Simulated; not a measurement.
# Computed properties of SnSe

SnSe:
```xyz
8
Lattice="11.3345 0.0000 0.0000 0.0000 4.1183 0.0000 0.0000 0.0000 4.3117" Properties=species:S:1:pos:R:3 pbc="T T T"
Se     9.7212     1.0296     2.0513
Se     7.2805     3.0887     4.2071
Se     4.0539     1.0296     0.1046
Se     1.6133     3.0887     2.2604
Sn     1.3341     1.0296     0.4054
Sn     4.3331     3.0887     2.5613
Sn     7.0014     1.0296     1.7504
Sn    10.0003     3.0887     3.9063
```

Space group Pnma (No. 62); conventional cell a = 11.334 Å, b = 4.118 Å, c = 4.312 Å, α = β = γ = 90.00°.

Method: plane-wave PAW LDA. Geometry: relaxed at this level of theory. Other levels are named where they apply.

**Cell and energy**

Volume per atom: 25.16 Å³
Density: 6.52 g/cm³
Formation energy from the elements (no fitted shifts): -0.43 eV/atom

**Electronic structure**

* **Band gap**: 0.33 eV (indirect)
* **Valence-band maximum**: on the Γ–Z line, 70 % of the way from Γ (k = 0.000, 0.000, 0.348 in fractions of the reciprocal vectors)
* **Conduction-band minimum**: off the standard path, at k = (-0.056, 0.322, 0.000) in fractions of the reciprocal vectors
* **Smallest direct gap on the standard path**: 0.43 eV
* **Electron effective mass**: 0.049, 0.13, 0.49 mₑ (principal values)
* **Hole effective mass**: 0.11, 0.23, 0.50 mₑ (principal values)

**Mechanics**

- Bulk modulus (Birch–Murnaghan fit) = 39.7 GPa
- Pressure derivative B′ = 6.4
- Elastic constants (relaxed ions, GPa) = C11 = 82.0, C22 = 87.1, C33 = 51.2, C12 = 18.7, C13 = 22.4, C23 = 40.3, C44 = 48.5, C55 = 21.5, C66 = 17.8
- Mechanical stability = stable (all eigenvalues of C positive)
- Hill bulk and shear moduli = 41.6 and 23.9 GPa
- Young's modulus = 60.3 GPa
- Poisson's ratio = 0.26
- Debye temperature from the elastic constants = 216 K

**Phonons**

Highest zone-centre frequency (without LO–TO term): 181 cm^-1
Zone-centre stability: no imaginary mode at Γ

Measured values beside these (the calculation is for a static lattice, so differences also hold thermal and zero-point effects unless the basis says static lattice):

```tsv
quantity	measured	LDA	basis and source
gap (eV)	0.91	0.33 (no spin–orbit coupling)	compiled measured gap; kind and temperature not stated; temperature not stated; as given in Manish Kothakonda, Aaron D. Kaplan, Eric B. Isaacs et al., ACS Materials Au (2022), arXiv:2208.02841
```

The LDA relaxation kept the symmetry of its start. A crystal of weakly bound layers computed without a dispersion correction: the cell and the soft elastic constants depend strongly on that. The references are the lowest solids computed at this level, not always the standard phases. Scalar-relativistic: spin–orbit coupling is off unless named, which matters more the heavier the elements.

Potentials: the later of the program's two PAW sets.
